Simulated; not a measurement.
Problem. Na (bcc (W type), Im-3m) is relaxed with r²SCAN (plane waves, PAW). What lattice parameters of the conventional cell result?

Solution. a = 4.224 Å.

Measured, for comparison: a (Å) 4.214 [static lattice; 0 K; as given in Daniel Mejia-Rodriguez, S. B. Trickey, Physical review. B. (2018), arXiv:1807.09216] against 4.224. The calculation is for a static lattice.

The r²SCAN relaxation kept the symmetry of its start; phonons on a q-mesh show no instability.

Potentials: the later of the program's two PAW sets.
